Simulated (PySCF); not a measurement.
# SiP at other levels of theory

What do other methods print for SiP?

Program: PySCF 2.14.0. Level of theory: method and basis as typed in the scripts. These are calculated values, not measurements.

5 further runs of the same task are left out: 5 that didn't finish.

## 1. The system as given

SiP: 2 atoms, charge 0, spin multiplicity 2.

Bond lengths: Si1–P2 2.060 Å.

## 2. The run that the others are compared with

Contents of input.py:

```python
from pyscf import gto, scf, tdscf

mol = gto.M(
    atom='Si 0 0 0; P 0 0 2.06',
    basis='jorge-dzp-dkh',
    charge=0,
    spin=1,
    symmetry=True,
    verbose=4,
)
mf = scf.UHF(mol)
mf = mf.sfx2c1e()
mf.kernel()
td = tdscf.TDA(mf)
td.nstates = 3
td.kernel()
td.analyze()
mf.dip_moment()
print('orbital energies (hartree):', [e[max(0, n-3):n+3].round(4) for e, n in zip(mf.mo_energy, mol.nelec)])
```

Launch:

```console
OMP_NUM_THREADS=1 python input.py
```

Standard output:

```text
[lines on the frontier levels of each cycle are left out]
PySCF version 2.14.0

[INPUT] verbose = 4
[INPUT] num. atoms = 2
[INPUT] num. electrons = 29
[INPUT] charge = 0
[INPUT] spin (= nelec alpha-beta = 2S) = 1
[INPUT] symmetry True subgroup None
[INPUT] Mole.unit = angstrom
[INPUT] Symbol           X                Y                Z      unit          X                Y                Z       unit  Magmom
[INPUT]  1 Si     0.000000000000   0.000000000000   0.000000000000 AA    0.000000000000   0.000000000000   0.000000000000 Bohr   0.0
[INPUT]  2 P      0.000000000000   0.000000000000   2.060000000000 AA    0.000000000000   0.000000000000   3.892835816604 Bohr   0.0

nuclear repulsion = 53.9452496568932
point group symmetry = Coov
symmetry origin: [0.         0.         2.01353577]
symmetry axis x: [1. 0. 0.]
symmetry axis y: [0. 1. 0.]
symmetry axis z: [0. 0. 1.]
num. orbitals of irrep A1 = 24
num. orbitals of irrep E1x = 10
num. orbitals of irrep E1y = 10
num. orbitals of irrep E2x = 2
num. orbitals of irrep E2y = 2
number of shells = 24
number of NR pGTOs = 88
number of NR cGTOs = 48
basis = jorge-dzp-dkh
ecp = {}

******** <class 'pyscf.x2c.sfx2c1e.sfX2C1eSymAdaptedUHF'> ********
method = sfX2C1eSymAdaptedUHF
initial guess = minao
damping factor = 0
level_shift factor = 0
DIIS = <class 'pyscf.scf.diis.CDIIS'>
diis_start_cycle = 1
diis_space = 8
diis_damp = 0
SCF conv_tol = 1e-09
SCF conv_tol_grad = None
SCF max_cycles = 50
direct_scf = True
direct_scf_tol = 1e-13
number electrons alpha = 15  beta = 14

******** <class 'pyscf.x2c.sfx2c1e.SpinFreeX2CHelper'> ********
approx = 1e
xuncontract = 1
Freeze 0 electrons in irreps []
    29 free electrons in irreps A1 E1x E1y E2x E2y
Set gradient conv threshold to 3.16228e-05
init E= -630.90048918103

cycle= 1 E= -630.935751787055  delta_E= -0.0353  |g|= 0.217  |ddm|= 1.11
cycle= 2 E= -630.943137365068  delta_E= -0.00739  |g|= 0.233  |ddm|= 0.594
cycle= 3 E= -630.988076626117  delta_E= -0.0449  |g|= 0.0308  |ddm|= 0.293
cycle= 4 E= -630.98963390058  delta_E= -0.00156  |g|= 0.0109  |ddm|= 0.0755
cycle= 5 E= -630.989852562897  delta_E= -0.000219  |g|= 0.00345  |ddm|= 0.0292
cycle= 6 E= -630.989903062183  delta_E= -5.05e-05  |g|= 0.0029  |ddm|= 0.0103
cycle= 7 E= -630.989939765147  delta_E= -3.67e-05  |g|= 0.00307  |ddm|= 0.00655
cycle= 8 E= -630.989836079006  delta_E= 0.000104  |g|= 0.00241  |ddm|= 0.02
cycle= 9 E= -630.989740303134  delta_E= 9.58e-05  |g|= 0.00142  |ddm|= 0.0321
cycle= 10 E= -630.989736729956  delta_E= 3.57e-06  |g|= 0.00084  |ddm|= 0.0122
cycle= 11 E= -630.989738815586  delta_E= -2.09e-06  |g|= 0.000366  |ddm|= 0.00885
cycle= 12 E= -630.98973926049  delta_E= -4.45e-07  |g|= 0.000119  |ddm|= 0.00281
cycle= 13 E= -630.989739308188  delta_E= -4.77e-08  |g|= 4.54e-05  |ddm|= 0.000788
cycle= 14 E= -630.989739314549  delta_E= -6.36e-09  |g|= 1.93e-05  |ddm|= 0.00018
cycle= 15 E= -630.989739315825  delta_E= -1.28e-09  |g|= 4.5e-06  |ddm|= 8.82e-05
cycle= 16 E= -630.989739315885  delta_E= -6e-11  |g|= 1.15e-06  |ddm|= 2.5e-05
Extra cycle  E= -630.989739315888  delta_E= -3.64e-12  |g|= 7.67e-07  |ddm|= 3.42e-06
converged SCF energy = -630.989739315888  <S^2> = 0.78866697  2S+1 = 2.0383002

******** <class 'pyscf.tdscf.uhf.TDA'> for <class 'pyscf.x2c.sfx2c1e.sfX2C1eSymAdaptedUHF'> ********
nstates = 3
deg_eia_thresh = 1.000e-03
wfnsym = None
conv_tol = 1e-05
eigh lindep = 1e-12
eigh level_shift = 0
eigh max_cycle = 100

Excitation energies (eV)
[1.46394832 2.06117602 2.06117602]

** Excitation energies and oscillator strengths **
Excited State   1:   A1      1.46395 eV    846.92 nm  f=0.0000
      14a ->   16a      0.51861
      15a ->   17a      0.51861
      12b ->   15b     -0.15649
      13b ->   16b     -0.45448
      14b ->   17b     -0.45448
Excited State   2:  E2y      2.06118 eV    601.52 nm  f=0.0000
      14a ->   17a     -0.57848
      15a ->   16a     -0.57848
      13b ->   17b      0.39323
      14b ->   16b      0.39323
Excited State   3:  ???      2.06118 eV    601.52 nm  f=0.0000
      14a ->   16a     -0.57848
      15a ->   17a      0.57848
      13b ->   16b      0.39323
      14b ->   17b     -0.39323

** Transition electric dipole moments (AU) **
state          X           Y           Z        Dip. S.      Osc.
  1         0.0000      0.0000      0.0014      0.0000      0.0000
  2         0.0000      0.0000      0.0000      0.0000      0.0000
  3         0.0000      0.0000     -0.0000      0.0000      0.0000

** Transition velocity dipole moments (imaginary part, AU) **
state          X           Y           Z        Dip. S.      Osc.
  1        -0.0000     -0.0000      0.0181      0.0003      0.0041
  2        -0.0000     -0.0000     -0.0000      0.0000      0.0000
  3        -0.0000     -0.0000     -0.0000      0.0000      0.0000

** Transition magnetic dipole moments (imaginary part, AU) **
state          X           Y           Z
  1        -0.0000     -0.0000     -0.0000
  2        -0.0000     -0.0000      0.0000
  3        -0.0000     -0.0000     -0.0000
Dipole moment(X, Y, Z, Debye): -0.00000, -0.00000, -1.89220
orbital energies (hartree): [array([-0.4024, -0.3202, -0.3202,  0.0269,  0.0269,  0.1607]), array([-0.4722, -0.3187, -0.3187, -0.0462,  0.041 ,  0.041 ])]
```

It took 4 s on 1 thread of Arm Neoverse N1, shared host; peak memory 0.13 GiB.

In short: E(SCF) = -630.989739 Eh, ⟨S²⟩ = 0.789, μ = 1.89 D, excitations 1.46, 2.06, 2.06 eV.

The bond length is a typed value, not an optimised one.

## 3. CCSD(T)

Variant 1 changes step after the SCF: tda → ccsd(t); frozen orbitals: none → 10.

Edit input.py of step 2 so:

```diff
@@ -1,2 +1,2 @@
-from pyscf import gto, scf, tdscf
+from pyscf import gto, scf, cc
 
@@ -13,6 +13,5 @@
 mf.kernel()
-td = tdscf.TDA(mf)
-td.nstates = 3
-td.kernel()
-td.analyze()
+mycc = cc.CCSD(mf, frozen=10)
+mycc.kernel()
+mycc.ccsd_t()
 mf.dip_moment()
```

Launch:

```console
OMP_NUM_THREADS=1 python input.py
```

Standard output:

```text
[lines on the frontier levels of each cycle are left out]
[... 52 set-up lines left out, the same as in an earlier log ...]
init E= -630.90048918103

cycle= 1 E= -630.935751787055  delta_E= -0.0353  |g|= 0.217  |ddm|= 1.11
cycle= 2 E= -630.943137365068  delta_E= -0.00739  |g|= 0.233  |ddm|= 0.594
cycle= 3 E= -630.988076626117  delta_E= -0.0449  |g|= 0.0308  |ddm|= 0.293
cycle= 4 E= -630.98963390058  delta_E= -0.00156  |g|= 0.0109  |ddm|= 0.0755
cycle= 5 E= -630.989852562897  delta_E= -0.000219  |g|= 0.00345  |ddm|= 0.0292
cycle= 6 E= -630.989903062183  delta_E= -5.05e-05  |g|= 0.0029  |ddm|= 0.0103
cycle= 7 E= -630.989939765147  delta_E= -3.67e-05  |g|= 0.00307  |ddm|= 0.00655
cycle= 8 E= -630.989836079006  delta_E= 0.000104  |g|= 0.00241  |ddm|= 0.02
cycle= 9 E= -630.989740303134  delta_E= 9.58e-05  |g|= 0.00142  |ddm|= 0.0321
cycle= 10 E= -630.989736729956  delta_E= 3.57e-06  |g|= 0.00084  |ddm|= 0.0122
cycle= 11 E= -630.989738815586  delta_E= -2.09e-06  |g|= 0.000366  |ddm|= 0.00885
cycle= 12 E= -630.98973926049  delta_E= -4.45e-07  |g|= 0.000119  |ddm|= 0.00281
cycle= 13 E= -630.989739308188  delta_E= -4.77e-08  |g|= 4.54e-05  |ddm|= 0.000788
cycle= 14 E= -630.989739314549  delta_E= -6.36e-09  |g|= 1.93e-05  |ddm|= 0.00018
cycle= 15 E= -630.989739315825  delta_E= -1.28e-09  |g|= 4.5e-06  |ddm|= 8.82e-05
cycle= 16 E= -630.989739315885  delta_E= -6e-11  |g|= 1.15e-06  |ddm|= 2.5e-05
Extra cycle  E= -630.989739315888  delta_E= -3.64e-12  |g|= 7.67e-07  |ddm|= 3.42e-06
converged SCF energy = -630.989739315888  <S^2> = 0.78866697  2S+1 = 2.0383002

******** <class 'pyscf.cc.uccsd.UCCSD'> ********
CC2 = 0
CCSD nocc = (np.int64(5), np.int64(4)), nmo = (38, 38)
frozen orbitals 10
max_cycle = 50
direct = 0
conv_tol = 1e-07
conv_tol_normt = 1e-06
diis_space = 6
diis_start_cycle = 0
diis_start_energy_diff = 1e+09
Init t2, MP2 energy = -0.197033125455673
Init E_corr(UCCSD) = -0.197033125456923
cycle = 1  E_corr(UCCSD) = -0.201803716137939  dE = -0.00477059068  norm(t1,t2) = 0.120193
cycle = 2  E_corr(UCCSD) = -0.213283288812609  dE = -0.0114795727  norm(t1,t2) = 0.043625
cycle = 3  E_corr(UCCSD) = -0.213807148507752  dE = -0.000523859695  norm(t1,t2) = 0.0277831
cycle = 4  E_corr(UCCSD) = -0.216909044969984  dE = -0.00310189646  norm(t1,t2) = 0.0149939
cycle = 5  E_corr(UCCSD) = -0.217135695169497  dE = -0.0002266502  norm(t1,t2) = 0.00519221
cycle = 6  E_corr(UCCSD) = -0.216937522553872  dE = 0.000198172616  norm(t1,t2) = 0.00279068
cycle = 7  E_corr(UCCSD) = -0.217014332274795  dE = -7.68097209e-05  norm(t1,t2) = 0.00133169
cycle = 8  E_corr(UCCSD) = -0.21700054550249  dE = 1.37867723e-05  norm(t1,t2) = 0.000536073
cycle = 9  E_corr(UCCSD) = -0.216994689436542  dE = 5.85606595e-06  norm(t1,t2) = 0.000304598
cycle = 10  E_corr(UCCSD) = -0.216996334134617  dE = -1.64469807e-06  norm(t1,t2) = 0.000134314
cycle = 11  E_corr(UCCSD) = -0.216998632672817  dE = -2.2985382e-06  norm(t1,t2) = 7.87054e-05
cycle = 12  E_corr(UCCSD) = -0.216996531955655  dE = 2.10071716e-06  norm(t1,t2) = 4.53505e-05
cycle = 13  E_corr(UCCSD) = -0.216995785636656  dE = 7.46318999e-07  norm(t1,t2) = 2.43093e-05
cycle = 14  E_corr(UCCSD) = -0.216995527376996  dE = 2.5825966e-07  norm(t1,t2) = 1.28311e-05
cycle = 15  E_corr(UCCSD) = -0.216995777875671  dE = -2.50498674e-07  norm(t1,t2) = 6.73886e-06
cycle = 16  E_corr(UCCSD) = -0.216995979751673  dE = -2.01876002e-07  norm(t1,t2) = 2.90856e-06
cycle = 17  E_corr(UCCSD) = -0.21699604408194  dE = -6.43302675e-08  norm(t1,t2) = 1.53814e-06
cycle = 18  E_corr(UCCSD) = -0.216996046176542  dE = -2.09460241e-09  norm(t1,t2) = 6.86823e-07
UCCSD converged
E(UCCSD) = -631.2067353620649  E_corr = -0.2169960461765424
UCCSD(T) correction = -0.0156984777888589
Dipole moment(X, Y, Z, Debye): -0.00000, -0.00000, -1.89220
orbital energies (hartree): [array([-0.4024, -0.3202, -0.3202,  0.0269,  0.0269,  0.1607]), array([-0.4722, -0.3187, -0.3187, -0.0462,  0.041 ,  0.041 ])]
```

It took 5.4 s on 1 thread of Arm Neoverse N1, shared host; peak memory 0.2 GiB.

Result: E(SCF) = -630.989739 Eh (no change), E(CCSD) − E(SCF) = -0.21700 Eh, (T) = -0.01570 Eh, ⟨S²⟩ = 0.789, μ = 1.89 D (of the SCF density).

## 4. Bp86 (UKS)

Variant 2 changes functional: none (Hartree–Fock) → bp86; SCF type: UHF → UKS; step after the SCF: tda → analyze.

Contents of input.py:

```python
from pyscf import gto, dft

mol = gto.M(
    atom='Si 0 0 0; P 0 0 2.06',
    basis='jorge-dzp-dkh',
    charge=0,
    spin=1,
    symmetry=True,
    verbose=4,
)
mf = dft.UKS(mol, xc='bp86')
mf = mf.sfx2c1e()
mf.kernel()
mf.analyze()
print('orbital energies (hartree):', [e[max(0, n-3):n+3].round(4) for e, n in zip(mf.mo_energy, mol.nelec)])
```

Launch:

```console
OMP_NUM_THREADS=1 python input.py
```

Standard output:

```text
[lines on the frontier levels of each cycle are left out]
[... 30 set-up lines left out, the same as in an earlier log ...]
******** <class 'pyscf.x2c.sfx2c1e.sfX2C1eSymAdaptedUKS'> ********
method = sfX2C1eSymAdaptedUKS
[... 13 set-up lines left out, the same as in an earlier log ...]
XC library pyscf.dft.libxc version 7.0.0
    S. Lehtola, C. Steigemann, M. J.T. Oliveira, and M. A.L. Marques.,  SoftwareX 7, 1–5 (2018)
XC functionals = bp86
    A. D. Becke.,  Phys. Rev. A 38, 3098 (1988)
    J. P. Perdew.,  Phys. Rev. B 33, 8822 (1986)
radial grids:
    Treutler-Ahlrichs [JCP 102, 346 (1995); DOI:10.1063/1.469408] (M4) radial grids
[... 1 set-up line left out, the same as in an earlier log ...]
becke partition: Becke, JCP 88, 2547 (1988); DOI:10.1063/1.454033
pruning grids: <function nwchem_prune>
grids dens level: 3
symmetrized grids: True
atomic radii adjust function: <function treutler_atomic_radii_adjust>
small_rho_cutoff = 0
[... 7 set-up lines left out, the same as in an earlier log ...]
tot grids = 38360
init E= -632.320913647104

cycle= 1 E= -632.182762059029  delta_E= 0.138  |g|= 0.294  |ddm|= 1.17
cycle= 2 E= -630.78723511032  delta_E=  1.4  |g|= 1.14  |ddm|= 1.65

cycle= 3 E= -632.251465219819  delta_E= -1.46  |g|= 0.104  |ddm|= 1.55
cycle= 4 E= -632.253023301553  delta_E= -0.00156  |g|= 0.0912  |ddm|= 0.903
cycle= 5 E= -632.25913759139  delta_E= -0.00611  |g|= 0.0412  |ddm|= 0.111

cycle= 6 E= -632.260452989606  delta_E= -0.00132  |g|= 0.023  |ddm|= 0.0465
cycle= 7 E= -632.260964793615  delta_E= -0.000512  |g|= 0.00756  |ddm|= 0.0326
cycle= 8 E= -632.261007077147  delta_E= -4.23e-05  |g|= 0.00234  |ddm|= 0.00951
cycle= 9 E= -632.261011914757  delta_E= -4.84e-06  |g|= 0.000568  |ddm|= 0.00267
cycle= 10 E= -632.261012258781  delta_E= -3.44e-07  |g|= 7.84e-05  |ddm|= 0.000896
cycle= 11 E= -632.261012282981  delta_E= -2.42e-08  |g|= 5.7e-05  |ddm|= 0.000368
cycle= 12 E= -632.261012297923  delta_E= -1.49e-08  |g|= 2.07e-05  |ddm|= 0.00038
cycle= 13 E= -632.261012299704  delta_E= -1.78e-09  |g|= 6.71e-06  |ddm|= 0.000152
cycle= 14 E= -632.261012299786  delta_E= -8.2e-11  |g|= 4.1e-07  |ddm|= 3.22e-05
Extra cycle  E= -632.261012299785  delta_E= 4.55e-13  |g|= 4.88e-07  |ddm|= 1.1e-06
converged SCF energy = -632.261012299785  <S^2> = 0.75398607  2S+1 = 2.0039821
**** SCF Summaries ****
Total Energy =                        -632.261012299785193
Nuclear Repulsion Energy =              53.945249656893210
One-electron Energy =                 -982.110695806012586
Two-electron Energy =                  295.904433849334112
Two-electron Coulomb Energy =          340.150823776466666
DFT Exchange-Correlation Energy =      -44.246389927132547
TODO: total wave-function symmetry for Coov
alpha occupancy for each irrep:     A1  E1x  E1y  E2x  E2y
                                     9    3    3    0    0
beta  occupancy for each irrep:     A1  E1x  E1y  E2x  E2y
                                     8    3    3    0    0
**** MO energy ****
alpha MO #1 (A1 #1), energy= -76.5916509159614 occ= 1
alpha MO #2 (A1 #2), energy= -65.6726398714232 occ= 1
alpha MO #3 (A1 #3), energy= -6.35976289461945 occ= 1
alpha MO #4 (A1 #4), energy= -5.12997731853298 occ= 1
alpha MO #5 (A1 #5), energy= -4.54778331965697 occ= 1
alpha MO #6 (E1x #1), energy= -4.54053713172204 occ= 1
alpha MO #7 (E1y #1), energy= -4.54053713172204 occ= 1
alpha MO #8 (A1 #6), energy= -3.51904590718337 occ= 1
alpha MO #9 (E1x #2), energy= -3.51626463201115 occ= 1
alpha MO #10 (E1y #2), energy= -3.51626463201115 occ= 1
alpha MO #11 (A1 #7), energy= -0.565215138968512 occ= 1
alpha MO #12 (A1 #8), energy= -0.390489778939639 occ= 1
alpha MO #13 (A1 #9), energy= -0.257382695870774 occ= 1
alpha MO #14 (E1x #3), energy= -0.225040544778133 occ= 1
alpha MO #15 (E1y #3), energy= -0.225040544778133 occ= 1
alpha MO #16 (E1x #4), energy= -0.113191256229301 occ= 0
alpha MO #17 (E1y #4), energy= -0.113191256229301 occ= 0
alpha MO #18 (A1 #10), energy= 0.013664500821946 occ= 0
alpha MO #19 (A1 #11), energy= 0.140905481679521 occ= 0
alpha MO #20 (A1 #12), energy= 0.208920174915688 occ= 0
alpha MO #21 (E1x #5), energy= 0.226713716274899 occ= 0
alpha MO #22 (E1y #5), energy= 0.226713716274899 occ= 0
alpha MO #23 (E1x #6), energy= 0.286375146582929 occ= 0
alpha MO #24 (E1y #6), energy= 0.286375146582929 occ= 0
alpha MO #25 (A1 #13), energy= 0.289988025324917 occ= 0
alpha MO #26 (E2x #1), energy= 0.297909481009222 occ= 0
alpha MO #27 (E2y #1), energy= 0.297909481009222 occ= 0
alpha MO #28 (E1x #7), energy= 0.381230833455422 occ= 0
alpha MO #29 (E1y #7), energy= 0.381230833455422 occ= 0
alpha MO #30 (A1 #14), energy= 0.430963322213017 occ= 0
alpha MO #31 (E2x #2), energy= 0.462242524866682 occ= 0
alpha MO #32 (E2y #2), energy= 0.462242524866682 occ= 0
alpha MO #33 (A1 #15), energy= 0.569157325787216 occ= 0
alpha MO #34 (E1x #8), energy= 0.634376468501313 occ= 0
alpha MO #35 (E1y #8), energy= 0.634376468501313 occ= 0
alpha MO #36 (A1 #16), energy= 0.925584795216082 occ= 0
alpha MO #37 (E1x #9), energy= 2.37987466527632 occ= 0
alpha MO #38 (E1y #9), energy= 2.37987466527632 occ= 0
alpha MO #39 (A1 #17), energy= 2.52893801200945 occ= 0
alpha MO #40 (E1x #10), energy= 2.83018235576802 occ= 0
alpha MO #41 (E1y #10), energy= 2.83018235576802 occ= 0
alpha MO #42 (A1 #18), energy= 2.99758967354623 occ= 0
alpha MO #43 (A1 #19), energy= 12.852416317737 occ= 0
alpha MO #44 (A1 #20), energy= 18.9389295702076 occ= 0
alpha MO #45 (A1 #21), energy= 88.4894919819125 occ= 0
alpha MO #46 (A1 #22), energy= 123.373999142683 occ= 0
alpha MO #47 (A1 #23), energy= 463.23016240768 occ= 0
alpha MO #48 (A1 #24), energy= 622.010753365417 occ= 0
beta  MO #1 (A1 #1), energy= -76.5894152282083 occ= 1
beta  MO #2 (A1 #2), energy= -65.6706155034282 occ= 1
beta  MO #3 (A1 #3), energy= -6.35749699194922 occ= 1
beta  MO #4 (A1 #4), energy= -5.12776959877334 occ= 1
beta  MO #5 (A1 #5), energy= -4.54120304585936 occ= 1
beta  MO #6 (E1x #1), energy= -4.53922351389824 occ= 1
beta  MO #7 (E1y #1), energy= -4.53922351389824 occ= 1
beta  MO #8 (E1x #2), energy= -3.51484686398971 occ= 1
beta  MO #9 (E1y #2), energy= -3.51484686398971 occ= 1
beta  MO #10 (A1 #6), energy= -3.51332099962134 occ= 1
beta  MO #11 (A1 #7), energy= -0.546736534328673 occ= 1
beta  MO #12 (A1 #8), energy= -0.366265744015138 occ= 1
beta  MO #13 (E1x #3), energy= -0.219544333822887 occ= 1
beta  MO #14 (E1y #3), energy= -0.219544333822887 occ= 1
beta  MO #15 (A1 #9), energy= -0.216889211047928 occ= 0
beta  MO #16 (E1x #4), energy= -0.10205746512877 occ= 0
beta  MO #17 (E1y #4), energy= -0.10205746512877 occ= 0
beta  MO #18 (A1 #10), energy= 0.035230970757496 occ= 0
beta  MO #19 (A1 #11), energy= 0.152994470505291 occ= 0
beta  MO #20 (A1 #12), energy= 0.235662923856879 occ= 0
beta  MO #21 (E1x #5), energy= 0.239280846770724 occ= 0
beta  MO #22 (E1y #5), energy= 0.239280846770724 occ= 0
beta  MO #23 (E2x #1), energy= 0.30341094313085 occ= 0
beta  MO #24 (E2y #1), energy= 0.30341094313085 occ= 0
beta  MO #25 (E1x #6), energy= 0.306950690816242 occ= 0
beta  MO #26 (E1y #6), energy= 0.306950690816242 occ= 0
beta  MO #27 (A1 #13), energy= 0.316354718366426 occ= 0
beta  MO #28 (E1x #7), energy= 0.38585558908335 occ= 0
beta  MO #29 (E1y #7), energy= 0.38585558908335 occ= 0
beta  MO #30 (A1 #14), energy= 0.442524598439164 occ= 0
beta  MO #31 (E2x #2), energy= 0.465536619615604 occ= 0
beta  MO #32 (E2y #2), energy= 0.465536619615604 occ= 0
beta  MO #33 (A1 #15), energy= 0.593340297838168 occ= 0
beta  MO #34 (E1x #8), energy= 0.656909557447669 occ= 0
beta  MO #35 (E1y #8), energy= 0.656909557447669 occ= 0
beta  MO #36 (A1 #16), energy= 0.951231798523168 occ= 0
beta  MO #37 (E1x #9), energy= 2.38382156246518 occ= 0
beta  MO #38 (E1y #9), energy= 2.38382156246518 occ= 0
beta  MO #39 (A1 #17), energy= 2.54635000903787 occ= 0
beta  MO #40 (E1x #10), energy= 2.83329271705799 occ= 0
beta  MO #41 (E1y #10), energy= 2.83329271705799 occ= 0
beta  MO #42 (A1 #18), energy= 3.01584589128515 occ= 0
beta  MO #43 (A1 #19), energy= 12.8565079136695 occ= 0
beta  MO #44 (A1 #20), energy= 18.9433395731382 occ= 0
beta  MO #45 (A1 #21), energy= 88.4930252199386 occ= 0
beta  MO #46 (A1 #22), energy= 123.377725781779 occ= 0
beta  MO #47 (A1 #23), energy= 463.231989903829 occ= 0
beta  MO #48 (A1 #24), energy= 622.01240406287 occ= 0
 ** Mulliken pop alpha/beta on meta-lowdin orthogonal AOs **
 ** Mulliken pop       alpha | beta **
pop of  0 Si 1s        0.99999 | 1.00000
pop of  0 Si 2s        0.99987 | 0.99987
pop of  0 Si 3s        0.86778 | 0.77896
pop of  0 Si 4s        0.00524 | 0.00125
pop of  0 Si 5s        0.00060 | 0.00024
pop of  0 Si 6s        0.00062 | 0.00009
pop of  0 Si 7s        0.00005 | 0.00004
pop of  0 Si 2px       0.99993 | 0.99993
pop of  0 Si 2py       0.99993 | 0.99993
pop of  0 Si 2pz       0.99994 | 0.99991
pop of  0 Si 3px       0.38363 | 0.37794
pop of  0 Si 3py       0.38363 | 0.37794
pop of  0 Si 3pz       0.53606 | 0.12092
pop of  0 Si 4px       0.00018 | 0.00011
pop of  0 Si 4py       0.00018 | 0.00011
pop of  0 Si 4pz       0.00539 | 0.00177
pop of  0 Si 5px       0.00004 | 0.00005
pop of  0 Si 5py       0.00004 | 0.00005
pop of  0 Si 5pz       0.00021 | 0.00008
pop of  0 Si 3dxy      0.00000 | 0.00000
pop of  0 Si 3dyz      0.00274 | 0.00384
pop of  0 Si 3dz^2     0.00402 | 0.00130
pop of  0 Si 3dxz      0.00274 | 0.00384
pop of  0 Si 3dx2-y2    0.00000 | 0.00000
pop of  1 P 1s        0.99999 | 0.99999
pop of  1 P 2s        0.99912 | 0.99858
pop of  1 P 3s        0.89472 | 0.87228
pop of  1 P 4s        0.00418 | 0.00164
pop of  1 P 5s        0.00064 | 0.00033
pop of  1 P 6s        0.00051 | 0.00014
pop of  1 P 7s        0.00005 | 0.00004
pop of  1 P 2px       0.99992 | 0.99992
pop of  1 P 2py       0.99992 | 0.99992
pop of  1 P 2pz       0.99993 | 0.99986
pop of  1 P 3px       0.61151 | 0.61566
pop of  1 P 3py       0.61151 | 0.61566
pop of  1 P 3pz       0.67343 | 0.21947
pop of  1 P 4px       0.00003 | 0.00003
pop of  1 P 4py       0.00003 | 0.00003
pop of  1 P 4pz       0.00232 | 0.00098
pop of  1 P 5px       0.00003 | 0.00002
pop of  1 P 5py       0.00003 | 0.00002
pop of  1 P 5pz       0.00036 | 0.00025
pop of  1 P 3dxy      0.00000 | 0.00000
pop of  1 P 3dyz      0.00199 | 0.00250
pop of  1 P 3dz^2     0.00497 | 0.00201
pop of  1 P 3dxz      0.00199 | 0.00250
pop of  1 P 3dx2-y2    0.00000 | 0.00000
In total            15.00000 | 14.00000
 ** Mulliken atomic charges   ( Nelec_alpha | Nelec_beta ) **
charge of  0Si =      0.13901  (     7.19282      6.66816 )
charge of  1P =     -0.13901  (     7.80718      7.33184 )
Dipole moment(X, Y, Z, Debye): -0.00000, -0.00000, -1.32878
orbital energies (hartree): [array([-0.2574, -0.225 , -0.225 , -0.1132, -0.1132,  0.0137]), array([-0.3663, -0.2195, -0.2195, -0.2169, -0.1021, -0.1021])]
```

Run time: 5.4 s. Hardware: 1 thread of Arm Neoverse N1, shared host.

Result: E(SCF) = -632.261012 Eh, 14 cycles, ⟨S²⟩ = 0.754, μ = 1.33 D.

(Part 1 of 2 ends here.)
